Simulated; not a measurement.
In the unnamed program at the PBE level (PAW), CdTe in the zinc blende structure (F-43m) relaxes to a = 6.618 Å. Te has 4 nearest neighbours from 2.87 Å (tetrahedral); Cd has 4 nearest neighbours from 2.87 Å (tetrahedral). Its formation energy from the elements is -0.46 eV/atom, with no fitted shifts.

It is gapped at this level: 0.58 eV (direct). The valence maximum lies at Γ and the conduction minimum at Γ. The screened hybrid HSE06 puts the gap at 1.42 eV. Gap from PBE with spin–orbit coupling: 0.32 eV. The electron mass is 0.053 mₑ (isotropic).

The bulk modulus is 35.1 GPa. The relaxed-ion elastic constants in GPa are C11 = 46.2, C12 = 29.7, C44 = 18.6. The elastic constants imply a Debye temperature near 158 K. Without the LO–TO term the highest mode at Γ lies at 3.90 THz. Bader charges are Te -0.53, Cd +0.53 e.

Measured, for comparison: gap (eV) 1.63 [direct; static lattice; as given in Anna Miglio, Véronique Brousseau-Couture, Emile Godbout et al., npj Computational Materials (2020), arXiv:2011.12765] against 0.58 (0.32 with spin–orbit coupling); HSE06 1.42; a (Å) 6.480 [room temperature; as given in M J Lucero, T M Henderson, G E Scuseria, Journal of Physics Condensed Matter (2012), arXiv:1111.4515] against 6.618; B₀ (GPa) 43.7 [room temperature; as given in arXiv:2303.01780] against 35.1. The calculation is for a static lattice.

Symmetry was held in the PBE relaxation. The references are the lowest solids computed at this level, not always the standard phases. Spin–orbit coupling is left out wherever it is not named.

Potentials: the later of the program's two PAW sets.
